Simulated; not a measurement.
In plane-wave PAW LDA, MgS in the rock salt structure (Fm-3m) relaxes to a = 5.129 Å. S has 6 nearest neighbours from 2.56 Å (octahedral); Mg has 6 nearest neighbours from 2.56 Å (octahedral). Against the elements it lies at -1.54 eV/atom, with no fitted shifts.

It is gapped at this level: 2.65 eV (indirect). The valence maximum lies at Γ and the conduction minimum at X (3 equivalent valleys). The electron mass is 0.28, 0.28, 0.53 mₑ (principal values).

An equation-of-state fit gives a bulk modulus of 83.2 GPa. The relaxed-ion elastic constants in GPa are C11 = 164, C12 = 43.0, C44 = 57.0. The elastic constants imply a Debye temperature near 589 K. Perturbation theory gives ε∞ = 5.59. Letting the ions move raises it to ε0 = 14.3. Born charges are S -2.29, Mg +2.29 e. The phonon dispersion is stable (no imaginary branch). Without the LO–TO term the highest mode at Γ lies at 252 cm^-1.

Measured, for comparison: a (Å) 5.188 [static lattice; 0 K; as given in Tamar Goldzak, Xiao Wang, Hong-Zhou Ye et al., The Journal of Chemical Physics (2022), arXiv:2208.04865] against 5.129; B₀ (GPa) 81.0 [static lattice; 0 K; as given in Tamar Goldzak, Xiao Wang, Hong-Zhou Ye et al., The Journal of Chemical Physics (2022), arXiv:2208.04865] against 83.2; ω_TO (cm⁻¹) 240 [temperature not stated; as given in Artem Chmeruk, Maribel Núñez-Valdez, Applied Physics A (2023), arXiv:2212.11645] against 252. The calculation is for a static lattice.

Symmetry was held in the LDA relaxation. The references are the lowest solids computed at this level, not always the standard phases.

Potentials: the later of the program's two PAW sets.
